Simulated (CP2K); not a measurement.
# UPBE/TZV2P-MOLOPT-PBE-GTH (core potential) run of C3H3 (propargyl radical)

What is the energy change on altering one bond length of C3H3 (propargyl radical) at UPBE/TZV2P-MOLOPT-PBE-GTH (core potential)? 

The results are computed with CP2K 2026.2.

1 further run of the same task is left out (set aside as unsound or not needed).

**Experimental background.**

Propargyl radical, C₃H₃: measured properties of the free and matrix-isolated molecule

Propargyl, H₂C–C≡CH, is a planar, resonance-stabilized radical whose unpaired electron is shared between the CH₂ carbon and the terminal acetylenic carbon. Its nearly linear carbon chain makes it a near-prolate top with one large and two small, nearly equal rotational constants.

For the gas-phase ground vibrational state, a combined fit to laboratory and interstellar rotational lines gives B = 9523.6746 ± 0.0041 MHz and C = 9206.8776 ± 0.0041 MHz (3σ) [1]. Earlier high-resolution infrared work gave A = 9.60847 ± 0.00018 cm⁻¹ and (B+C)/2 = 0.312386 ± 0.000012 cm⁻¹ (1σ), as quoted in [2]; the latter agrees with the rotational fit within its uncertainty.

The rotational fit also shows hyperfine coupling at both ends of the chain. The Fermi contact constants are −54.20 ± 0.12 MHz for the two equivalent methylenic hydrogens and −36.322 ± 0.025 MHz for the acetylenic one [1]. The dipolar components are T_aa = 17.400 ± 0.026 and T_bb = −17.220 ± 0.038 MHz for the acetylenic hydrogen, and T_aa = −14.122 ± 0.020 MHz for the methylenic ones (all 3σ) [1].

The dipole moment is small: Stark spectra in superfluid helium droplets, fitted with a rotational temperature of 0.37 K, give −0.150 ± 0.005 D, the magnitude being measured and the sign taken from ab initio calculation [2]. The equal magnitude adopted from earlier work in [1] appears to be the same determination.

The acetylenic C–H stretch has its band origin at 3322.292 ± 0.010 cm⁻¹ in the gas phase, quoted from earlier work, and at 3322.15 ± 0.01 cm⁻¹ in helium droplets [2]. In an argon matrix at 4 K, a band at 3309 cm⁻¹ is assigned to propargyl formed by pyrolysis of 2-cyclopentenone [4]; its lower position is probably a matrix shift. Earlier rare-gas matrix work also identified bands at 484 and 686 cm⁻¹ [2]. A harmonic calculation should place the C–H stretch roughly 130 cm⁻¹ above the observed fundamental.

The adiabatic ionization energy is 8.70 eV, from a strong band in the mass-selected threshold photoelectron spectrum of pyrolysis products, assigned with the help of a Franck–Condon simulation [3].

Sources

[1] "Detection of the propargyl radical at lambda 3 mm" (2021, arXiv:2112.05370)
[2] "Free Radicals in Superfluid Liquid Helium Nanodroplets: A Pyrolysis Source for the Production of Propargyl Radical" (2006, arXiv:physics/0608086)
[3] "Decomposition of Picolyl Radicals at High Temperature: A Mass Selective Threshold Photoelectron Spectroscopy Study" (2019, doi:10.1002/chem.201903937)
[4] "Thermal Decomposition of 2-Cyclopentenone" (2024, doi:10.1021/acs.jpca.4c05532)

This is context; the session makes no direct comparison.

**1. The structure to begin with**

The species is C3H3 (6 atoms), meant as a doublet with charge 0. SMILES: `[CH]=C=C`. The coordinates come from a PBE0-D4/def2-TZVP relaxation.

Bond lengths: C1–C2 1.221 Å, C2–C3 1.363 Å, C1–H4 1.064 Å, C3–H5 1.083 Å, C3–H6 1.083 Å. Angles: C1–C2–C3 180.0°, C2–C1–H4 180.0°, C2–C3–H5 120.7°, C2–C3–H6 120.7°, H5–C3–H6 118.5°.

**2. A single-point energy at UPBE/TZV2P-MOLOPT-PBE-GTH (core potential)**

The input, molecule.xyz:

```xyz
6

C     -1.297370    -0.372050    -0.660670
C     -0.243330    -0.069800    -0.124030
C      0.933680     0.267820     0.475340
H     -2.216040    -0.635710    -1.128070
H      1.865050     0.234380    -0.075790
H      0.958010     0.575350     1.513210
```

The input, calc.inp:

```
&FORCE_EVAL
  METHOD QUICKSTEP
  &DFT
    BASIS_SET_FILE_NAME BASIS_MOLOPT_UZH
    POTENTIAL_FILE_NAME POTENTIAL_UZH
    MULTIPLICITY 2
    LSD T
    &QS
      METHOD GPW
      EPS_DEFAULT 1.0E-10
    &END QS
    ! real-space grids
    &MGRID
      CUTOFF 400
      REL_CUTOFF 50
      NGRIDS 4
    &END MGRID
    &POISSON
      PERIODIC NONE
      POISSON_SOLVER MULTIPOLE
    &END POISSON
    &SCF
      SCF_GUESS ATOMIC
      EPS_SCF 1.0E-06
      MAX_SCF 80
      ADDED_MOS 10
      &DIAGONALIZATION
        ALGORITHM STANDARD
      &END DIAGONALIZATION
      &MIXING
        METHOD DIRECT_P_MIXING
        ALPHA 0.4
      &END MIXING
    &END SCF
    &XC
      &XC_FUNCTIONAL PBE
      &END XC_FUNCTIONAL
    &END XC
    &PRINT
      &MOMENTS
        PERIODIC F
        REFERENCE COM
        MAX_MOMENT 1
      &END MOMENTS
      &MO ON
        ENERGIES T
        OCCUPATION_NUMBERS T
        NDIGITS 6
        &EACH
          QS_SCF 0
        &END EACH
        ADD_LAST NUMERIC
      &END MO
      &HIRSHFELD OFF
      &END HIRSHFELD
    &END PRINT
  &END DFT
  &SUBSYS
    ! vacuum box
    &CELL
      ABC 11.1 8.2 9.6
      PERIODIC NONE
    &END CELL
    &TOPOLOGY
      COORD_FILE_NAME molecule.xyz
      COORD_FILE_FORMAT XYZ
      &CENTER_COORDINATES
      &END CENTER_COORDINATES
    &END TOPOLOGY
    &KIND C
      BASIS_SET TZV2P-MOLOPT-PBE-GTH-q4
      POTENTIAL GTH-PBE-q4
    &END KIND
    &KIND H
      BASIS_SET TZV2P-MOLOPT-PBE-GTH-q1
      POTENTIAL GTH-PBE-q1
    &END KIND
  &END SUBSYS
&END FORCE_EVAL

&GLOBAL
  PROJECT calc
  RUN_TYPE ENERGY
  PRINT_LEVEL MEDIUM
&END GLOBAL
```

Run with:

```sh
$ OMP_NUM_THREADS=1 cp2k.psmp -i calc.inp -o calc.out
```

Output, cut to the lines that bear on the results:

```text
CP2K| version string:                                       CP2K version 2026.2
[...]
 GLOBAL| Method name                                                        CP2K
[...]
 GLOBAL| Run type                                                         ENERGY
[...]
 DFT| Spin unrestricted (spin-polarized) Kohn-Sham calculation               UKS
 DFT| Multiplicity                                                             2
[...]
 DFT| Charge                                                                   0
[...]
 FUNCTIONAL| PBE:
 QS| Method:                                                                 GPW
[...]
 QS| Density cutoff [a.u.]:                                                200.0
[...]
 QS| Relative density cutoff [a.u.]:                                        25.0
[...]
                             - Atoms:                                          6
[...]
                             - Spherical basis functions:                    129
[...]
 Number of electrons:                                                          8
[...]
     1 P_Mix/Diag. 0.40E+00    1.6     0.39640677       -18.2369246131 -1.82E+01
[...]
    23 DIIS/Diag.  0.83E-06    1.7     0.00000074       -18.7233606949 -1.53E-11
  *** SCF run converged in    23 steps ***
[...]
  Overlap energy of the core charge distribution:               0.00001192585992
  Self energy of the core charge distribution:                -44.21405958622009
  Core Hamiltonian energy:                                     13.86183168048899
  Hartree energy:                                              17.81470676835258
  Exchange-correlation energy:                                 -6.18585148333742
  Total energy:                                               -18.72336069485603
[...]
  Ideal and single determinant S**2 :                    0.750000       0.766724
[...]
                     Mulliken Population Analysis
 #  Atom  Element  Kind  Atomic population (alpha,beta) Net charge  Spin moment
       1     C        1         2.328360     1.796050    -0.124411     0.532310
       2     C        1         1.873471     2.066056     0.060473    -0.192585
       3     C        1         2.370183     1.630293    -0.000476     0.739890
       4     H        2         0.464101     0.486258     0.049641    -0.022158
       5     H        2         0.482034     0.510763     0.007203    -0.028730
       6     H        2         0.481851     0.510579     0.007570    -0.028728
 # Total charge and spin        8.000000     7.000000    -0.000000     1.000000
[...]
  Dipole moment [Debye]
    X=  0.1199651E+00 Y=  0.3454167E-01 Z=  0.6245871E-01  Total=      0.1395917
 ENERGY| Total FORCE_EVAL ( QS ) energy [hartree]            -18.723360694856030
[...]
```

Run time: 41 s. Hardware: 1 thread of Arm Neoverse V1, shared host; peak memory 0.88 GiB.

**3. The distorted shape**

The input, molecule.xyz:

```xyz
6

C     -1.763054    -0.355330    -0.385105
C     -0.709014    -0.053080     0.151535
C      0.467996     0.284540     0.750905
H     -2.681724    -0.618990    -0.852505
H      1.865050     0.234380    -0.075790
H      0.492326     0.592070     1.788775
```

The input, calc.inp:

```
&global
  project calc
  run_type ENERGY
  print_level MEDIUM
&end global
&force_eval
  method QUICKSTEP
  &dft
    basis_set_file_name BASIS_MOLOPT_UZH
    potential_file_name POTENTIAL_UZH
    charge 0
    multiplicity 2
    uks T
    &qs
      method GPW
      eps_default 1.0E-10
    &end qs
    &mgrid
      cutoff 400
      rel_cutoff 50
      ngrids 4
    &end mgrid
    &poisson
      periodic NONE
      poisson_solver MULTIPOLE
    &end poisson
    &scf
      scf_guess ATOMIC
      eps_scf 1.0E-06
      max_scf 80
      added_mos 3
      &diagonalization
        algorithm STANDARD
      &end diagonalization
      &mixing
        method DIRECT_P_MIXING
        alpha 0.4
      &end mixing
    &end scf
    &xc
      &xc_functional PBE
      &end xc_functional
    &end xc
    &print
      &moments
        periodic F
        reference COM
        max_moment 1
      &end moments
      &mo ON
        energies T
        occupation_numbers T
        ndigits 6
        &each
          qs_scf 0
        &end each
        add_last NUMERIC
      &end mo
      &hirshfeld OFF
      &end hirshfeld
    &end print
  &end dft
  &subsys
    &cell
      abc [angstrom] 11.5 8.2 9.6
      periodic NONE
    &end cell
    &topology
      coord_file_name molecule.xyz
      coord_file_format XYZ
      &center_coordinates
      &end center_coordinates
    &end topology
    &kind C
      basis_set TZV2P-MOLOPT-PBE-GTH-q4
      potential GTH-PBE-q4
    &end kind
    &kind H
      basis_set TZV2P-MOLOPT-PBE-GTH-q1
      potential GTH-PBE-q1
    &end kind
  &end subsys
&end force_eval
```

Run with:

```sh
$ OMP_NUM_THREADS=1 cp2k.psmp calc.inp > calc.out
```

Output, cut to the lines that bear on the results:

```text
CP2K| version string:                                       CP2K version 2026.2
[...]
 GLOBAL| Method name                                                        CP2K
[...]
 GLOBAL| Run type                                                         ENERGY
[...]
 DFT| Spin unrestricted (spin-polarized) Kohn-Sham calculation               UKS
 DFT| Multiplicity                                                             2
[...]
 DFT| Charge                                                                   0
[...]
 FUNCTIONAL| PBE:
 QS| Method:                                                                 GPW
[...]
 QS| Density cutoff [a.u.]:                                                200.0
[...]
 QS| Relative density cutoff [a.u.]:                                        25.0
[...]
                             - Atoms:                                          6
[...]
                             - Spherical basis functions:                    129
[...]
 Number of electrons:                                                          8
[...]
     1 P_Mix/Diag. 0.40E+00    1.7     0.38650806       -18.1693230622 -1.82E+01
[...]
    28 DIIS/Diag.  0.44E-06    1.9     0.00000071       -18.6505021379 -1.99E-13
  *** SCF run converged in    28 steps ***
[...]
  Overlap energy of the core charge distribution:               0.00001153504747
  Self energy of the core charge distribution:                -44.21405958622009
  Core Hamiltonian energy:                                     13.55077976484384
  Hartree energy:                                              18.07068900733059
  Exchange-correlation energy:                                 -6.05792285891823
  Total energy:                                               -18.65050213791642
[...]
  Ideal and single determinant S**2 :                    0.750000       0.772577
[...]
  Dipole moment [Debye]
    X= -0.2726175E+00 Y= -0.1837549E-01 Z=  0.6898010E-01  Total=      0.2818089
 ENERGY| Total FORCE_EVAL ( QS ) energy [hartree]            -18.650502137916416
[...]
```

It took 54 s on 1 thread of Arm Neoverse V1, shared host; peak memory 0.92 GiB.

**4. Results**

At UPBE/TZV2P-MOLOPT-PBE-GTH (core potential):

| quantity | value |
| --- | --- |
| first shape: total energy | -18.72336 Eh |
| first shape: dipole moment | 0.14 D |
| first shape: HOMO energy (highest over α and β) | -5.16 eV |
| first shape: LUMO energy (lowest over α and β) | -3.34 eV |
| first shape: ⟨S²⟩ | 0.767 |
| distorted shape: total energy | -18.65050 Eh |
| distorted shape: dipole moment | 0.28 D |
| distorted shape: HOMO energy (highest over α and β) | -5.24 eV |
| distorted shape: LUMO energy (lowest over α and β) | -3.35 eV |
| distorted shape: ⟨S²⟩ | 0.773 |
| energy change with the C3–H5 bond stretched from 1.083 to 1.624 Å | 1.983 eV |

In words: With the C3–H5 bond stretched from 1.083 to 1.624 Å the energy rises by 1.98 eV (46 kcal/mol). The first shape isn't relaxed at this level, so the change isn't measured from a minimum.
